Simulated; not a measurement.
For spinel ZnGa2O4, LDA (PAW) gives:

```
Quantity                                                          Value
---------------------------------------------------------  ------------
lattice parameter a                                             8.247 Å
bulk modulus                                                    205 GPa
cohesive energy                                            5.54 eV/atom
band gap at the measured cell (atoms relaxed with PBEsol)       2.53 eV
```

**Question.** What does r²SCAN (plane waves, PAW) give for the same quantities?

**Answer.** 
- lattice constant a: 8.328 Å (goes up by 1.0 %)
- bulk modulus: 198 GPa (shrinks by 3.4 %)
- cohesive energy: 4.66 eV/atom (falls by 0.88 eV/atom)
- band gap at the measured cell (atoms relaxed with PBEsol): 3.21 eV (increases by 0.68 eV)

For comparison: lattice constant a 8.336 Å (measured, temperature not stated, not corrected to a static lattice; as tabulated in Errandonea et al. (2009), arXiv:1005.0264).

Changes are worked out from the printed values.

Unless a cell is named, each level is at its own relaxed cell (LDA 10.02, r²SCAN 10.31 Å³/atom).

Spin–orbit coupling is included only where a level's name says +SOC; with heavier elements it mostly lowers gaps and can invert bands. Density-functional gaps are differences of (generalised) Kohn–Sham levels.

The program's density-functional and Hartree–Fock values are scalar-relativistic unless marked +SOC, with PAW data made under PBE.
